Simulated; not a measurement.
Results of PBE (plane waves, PAW) for fcc Pt.

Numerical settings: plane-wave cutoff 500 eV, 3×3×3 k mesh, Fermi–Dirac smearing 0.1 eV, cell of 256 sites, scalar-relativistic PAW data made under PBE.

Question: What does this level give for the vacancy formation energy and vacancy formation energy before relaxation?

Answer: 
- vacancy formation energy = 0.65 eV
- vacancy formation energy before relaxation = 1.00 eV

Measured, for comparison: vacancy formation energy 1.35 ± 0.09 eV (no zero-point or thermal correction, monovacancy, our sources range from 1.35 to 1.60; as tabulated in Mehl and Papaconstantopoulos (1996), arXiv:mtrl-th/9602003). Computed (rounded) less measured: vacancy formation energy not scored (sources differ).

Note: energies are extrapolated to zero smearing, and mesh and cell size move such values by some hundredths of an eV or more.

Spin–orbit coupling is not included.

Computed values are for the static lattice.

The program is a quantum-chemistry and plane-wave code.
